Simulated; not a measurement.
CaB₆:
```
CELL_PARAMETERS angstrom
      4.13711     0.00000     0.00000
      0.00000     4.13711     0.00000
      0.00000     0.00000     4.13711
ATOMIC_POSITIONS crystal
  Ca 0.50000 0.50000 0.50000
  B  0.00000 0.00000 0.29804
  B  0.00000 0.00000 0.70196
  B  0.29804 0.00000 0.00000
  B  0.70196 0.00000 0.00000
  B  0.00000 0.29804 0.00000
  B  0.00000 0.70196 0.00000
```

Relaxed with r²SCAN.

Decompose the optical modes at the zone centre into irreducible representations, and say which are infrared and Raman allowed.

Point group m-3m: Γ_opt = A1g + Eg + T1g + 2T1u + T2g + T2u. Infrared: T1u. Raman: A1g, Eg, T2g.

Assign frequencies (DFPT, plane-wave PAW r²SCAN).

T1u 133, T2u 476, T1g 613, T2g 798, T1u 897, Eg 1155, A1g 1279 cm⁻¹.

Space group Pm-3m. Symmetry was held in the r²SCAN relaxation. The measured gap is 1.00 eV (temperature not stated; as given in Zhigang Wu, D. J. Singh, R. E. Cohen, Physical Review B (2004), arXiv:cond-mat/0401246), which this level misses. As this level gives no gap, phonon frequencies hold no LO–TO term and depend on the k-mesh and smearing (Fermi–Dirac, 0.1 eV here).

Potentials: the later of the program's two PAW sets.
